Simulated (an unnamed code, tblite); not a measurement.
**Band gap of 1T (CdI2-type) ZrS2: levels of theory against measurement**

Reference value: 1.7 eV (measured, temperature not stated, no zero-point or thermal correction, fundamental, indirect, our sources range from 1.68 to 1.78; as tabulated in Rybak et al. (2022), arXiv:2210.12074).

| level (code) | value (eV) | cell (Å³/atom) | difference (eV) |
|---|---|---|---|
| GFN1-xTB (tblite) | 0.34 | 21.88 | -1.36 |
| PBE (unnamed code) | 1.13 | 26.42 | -0.57 |
| PBE-D4 (unnamed code) | 0.79 | 22.36 | -0.91 |
| r²SCAN (unnamed code) | 1.16 | 22.50 | -0.54 |
| r²SCAN+SOC (unnamed code) | 1.15 (indirect) | 22.50 | -0.55 |

Leaving aside GFN1-xTB (doubt noted below): Once the reference is moved by up to 0.15 eV (a margin picked here for doubts on the reference and the settings, and for temperature and zero-point motion) and values within 0.03 eV count as equal, the nearest can be r²SCAN (-0.54 eV), r²SCAN+SOC (-0.55 eV) or PBE (-0.57 eV). Among them PBE-D4 (-0.91 eV) misses by most. Every level misses the reference by more than 0.3 eV. All 4 levels lie below the reference.

Density-functional gaps are differences of (generalised) Kohn–Sham levels of a static lattice; semilocal ones lie below quasiparticle gaps as a rule. Measured gaps hold zero-point and thermal shifts unless a correction is named. Spin–orbit coupling is included only where a level's name says +SOC; with heavier elements it mostly lowers gaps and can invert bands.  GFN1-xTB: the cell has another shape than the first-principles one, perhaps another minimum in the same group. GFN1-xTB, PBE-D4: the gap is read on the k mesh or supercell of the run alone and can be too large. GFN1-xTB: the method was fitted mainly to molecules. PBE: for a layered or molecular solid the relaxed cell lies over 5 % above the published volume, where the minimum can be shallow. PBE: the cell comes from a level without a dispersion term, which matters for the spacing of layers, chains or molecules. Values are at the level's own equilibrium cell; r²SCAN at the measured cell (atoms relaxed with PBEsol); r²SCAN+SOC at the measured cell (atoms relaxed with PBEsol). Cutoffs and k meshes differ between the levels. The unnamed code's density-functional and Hartree–Fock values are scalar-relativistic unless marked +SOC, with PAW data made under PBE.

Differences are worked out from the printed values.

The unnamed code is a program for electronic structure.
